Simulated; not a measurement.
In r²SCAN in a plane-wave PAW code, YN in the rock salt structure (Fm-3m) relaxes to a = 4.896 Å. N has 6 nearest neighbours from 2.45 Å (octahedral); Y has 6 nearest neighbours from 2.45 Å (octahedral). Against the elements it lies at -1.97 eV/atom, with no fitted shifts.

It is gapped at this level: 0.58 eV (indirect). The valence maximum lies at Γ and the conduction minimum at X (3 equivalent valleys). HSE06 on the same cell gives 1.10 eV. Gap from r²SCAN with spin–orbit coupling: 0.56 eV. Electrons at the band edge weigh 0.15, 0.15, 1.3 mₑ (principal values).

The bulk modulus is 169 GPa. Bader charges are N -1.97, Y +1.97 e.

Measured, for comparison: a (Å) 4.877 [temperature not stated; as given in G. Soto, M.G. Moreno-Armenta, A. Reyes-Serrato, Computational Materials Science (2007), arXiv:cond-mat/0703568] against 4.896; ΔH_f (eV/atom) -1.55 [room temperature; 298 K; as given in Rico Friedrich, Stefano Curtarolo, The Journal of Chemical Physics (2024), arXiv:2310.18187] against -1.97. The calculation is for a static lattice.

The r²SCAN relaxation kept the symmetry of its start. No spin polarisation was allowed. The references are the lowest solids computed at this level, not always the standard phases (solids in place of the gases). Scalar-relativistic: spin–orbit coupling is off unless named, which matters more the heavier the elements.

Potentials: the later of the program's two PAW sets.
